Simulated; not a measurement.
With LDA (plane waves, PAW), AlRu in the CsCl type structure (Pm-3m) relaxes to a = 2.954 Å. Its formation energy from the elements is -0.65 eV/atom, with no fitted shifts.

Electronic character: metallic (no gap).

The bulk modulus is 231 GPa. The relaxed-ion elastic constants in GPa are C11 = 358, C12 = 168, C44 = 140. The elastic constants imply a Debye temperature near 539 K. The highest mode at Γ lies at 325 cm^-1.

Measured, for comparison: ΔH_f (eV/atom) -0.64 [room temperature; 298 K; as given in Amanda Wang, Ryan Kingsbury, Matthew McDermott et al., Scientific Reports (2021), doi:10.1038/s41598-021-94550-5] against -0.65. The calculation is for a static lattice.

The LDA relaxation kept the symmetry of its start. The run is not spin-polarised. As this level gives no gap, shear constants depend on the k-mesh and smearing (Fermi–Dirac, 0.1 eV here). As this level gives no gap, phonon frequencies hold no LO–TO term and depend on the k-mesh and smearing (Fermi–Dirac, 0.1 eV here). The references are the lowest solids computed at this level, not always the standard phases. Scalar-relativistic: spin–orbit coupling is off unless named, which matters more the heavier the elements.

Potentials: the earlier of the program's two PAW sets. The files were generated under PBE; for other functionals the program regenerates the frozen cores, and for LDA and PBEsol the local potential too.
